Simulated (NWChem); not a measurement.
**H2S (hydrogen sulfide): SVWN5/cc-pVDZ**

What is the vertical ionisation energy of H2S (hydrogen sulfide) at SVWN5/cc-pVDZ? 

Program for the calculation: NWChem 7.3.0.

4 further runs of the same task are left out: 4 set aside as unsound or not needed.

**The experiment to reproduce.**

NIST CCCBDB quotes, for the gas: vertical ionisation energy 10.5 eV.

How close the calculation comes is told below.

## (1) The molecule

H2S has 3 atoms, charge 0, and is taken as a singlet. As SMILES, `S`. The coordinates come from a PBE0-D4/def2-TZVP relaxation.

Bond lengths: S1–H2 1.341 Å, S1–H3 1.341 Å. Angles: H2–S1–H3 92.3°.

## (2) The energy at SVWN5/cc-pVDZ

File mymol.nw:

```
start mymol
title "H2S energy"
memory total 2200 mb
charge 0

geometry noautosym nocenter noautoz
   S        0.495500      -0.280600       0.243900
   H        0.097900       0.997700       0.162400
   H       -0.593400      -0.717100      -0.406300
end

basis spherical bse
   * library cc-pVDZ
end

dft
   xc slater vwn_5
   mult 1
   grid lebedev 50 8
   convergence energy 1e-08
   iterations 100
   mulliken
   print low
end

task dft energy
```

The run is started by

```bash
nwchem mymol.nw > mymol.out
```

The program printed:

```text
[...]
 d= 0,ls=0.0,diis     1   -397.9753629172 -4.11D+02  1.43D-02  2.24D-01     0.4
[...]
 d= 0,ls=0.0,diis     7   -397.9918533259 -5.63D-09  2.25D-07  5.89D-11     1.8
         Total DFT energy =     -397.991853325945
      One electron energy =     -576.718412466334
           Coulomb energy =      190.818671661326
    Exchange-Corr. energy =      -24.991192934158
 Nuclear repulsion energy =       12.899080413221
[...]
      Total Density - Mulliken Population Analysis
     ---------------------------------------------
    Atom       Charge   Shell Charges
 -----------   ------   -------------------------------------------------------
    1 S   16    16.23   2.00  2.04  0.94  0.85  6.01  2.38  1.96  0.05
    2 H    1     0.89   0.67  0.18  0.03
    3 H    1     0.89   0.67  0.18  0.03
[...]
```

Wall time 2.4 s (1 thread of Intel Xeon Platinum 8488C (Sapphire Rapids), shared host); peak memory 0.11 GiB.

## (3) The doublet cation, same level

File job.nw:

```
START job
TITLE "H2S energy"
memory total 2200 mb
charge 1

GEOMETRY noautosym nocenter noautoz
   S      0.495500    -0.280600     0.243900
   H      0.097900     0.997700     0.162400
   H     -0.593400    -0.717100    -0.406300
END

BASIS spherical bse
   S library cc-pVDZ
   H library cc-pVDZ
END

DFT
   xc slater vwn_5
   mult 2
   grid lebedev 50 8
   convergence energy 1e-08
   iterations 100
   mulliken
   print low
END

TASK dft energy
```

The run is started by

```bash
nwchem job.nw > job.out
```

The program printed:

```text
[...]
 d= 0,ls=0.0,diis     1   -397.4831051373 -4.10D+02  2.38D-02  3.83D-01     0.4
[...]
 d= 0,ls=0.0,diis     8   -397.6054384475 -4.25D-10  4.60D-07  7.89D-11     1.6
[...]
         Total DFT energy =     -397.605438447455
      One electron energy =     -569.956840182871
           Coulomb energy =      184.132843472976
    Exchange-Corr. energy =      -24.680522150780
 Nuclear repulsion energy =       12.899080413221
[...]
      Total Density - Mulliken Population Analysis
     ---------------------------------------------
    Atom       Charge   Shell Charges
 -----------   ------   -------------------------------------------------------
    1 S   16    15.50   2.00  2.04  1.05  0.78  6.01  2.26  1.30  0.06
    2 H    1     0.75   0.65  0.08  0.03
    3 H    1     0.75   0.65  0.08  0.03
[...]
      <S2> =      0.7518 (Exact =     0.7500)
[...]
```

Run time: 2.2 s. Hardware: 1 thread of Intel Xeon Platinum 8488C (Sapphire Rapids), shared host; peak memory 0.11 GiB.

## (4) Summary of results

At SVWN5/cc-pVDZ:

| quantity | value |
| --- | --- |
| singlet H2S: total energy | -397.99185 Eh |
| doublet cation: total energy | -397.60544 Eh |
| doublet cation: ⟨S²⟩ | 0.752 |
| vertical ionisation energy (to the doublet cation) | 10.515 eV |

Removing an electron at fixed nuclei costs 10.51 eV (1015 kJ/mol). The measured vertical value is 10.50 eV (NIST CCCBDB): this level is 0.01 eV (0.1 %) too high. Mulliken charges (singlet H2S) run from -0.23 on S1 to +0.11 on H2; they depend strongly on the basis.
